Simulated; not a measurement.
For bcc V, LDA (PAW) gives:

- lattice constant a: 2.926 Å
- bulk modulus: 209 GPa
- cohesive energy: 6.69 eV/atom

Problem. What does r²SCAN+rVV10 (plane waves, PAW) give for the same quantities?

Solution. 
- lattice constant a: 2.975 Å (goes up by 1.7 %)
- bulk modulus: 197 GPa (decreases by 5.7 %)
- cohesive energy: 4.93 eV/atom (decreases by 1.76 eV/atom)

For comparison: lattice constant a 3.021 Å (measured, static lattice: zero-point anharmonic expansion removed; as tabulated in Mejia-Rodriguez and Trickey (2018), arXiv:1807.09216); bulk modulus 161 GPa (measured, corrected for temperature and zero-point phonon effects, our sources range from 159 to 166; as tabulated in Levämäki et al. (2014), arXiv:1402.3671); cohesive energy 5.34 eV/atom (measured, finite-temperature (and zero-point) corrections as in the cited sets; as tabulated in Jana et al. (2018), arXiv:1807.00350).

Changes are worked out from the printed values.

Unless a cell is named, each level is at its own relaxed cell (LDA 12.53, r²SCAN+rVV10 13.17 Å³/atom).

The crystal itself was run without spin with LDA, r²SCAN+rVV10; a magnetic state was not tried in these runs. The free atom behind the cohesive energies was run with spin and has 5 unpaired electrons at both levels, whereas the real V atom's ground state has 3 (3d³4s²).

The program's density-functional and Hartree–Fock values are scalar-relativistic unless marked +SOC, with PAW data made under PBE.
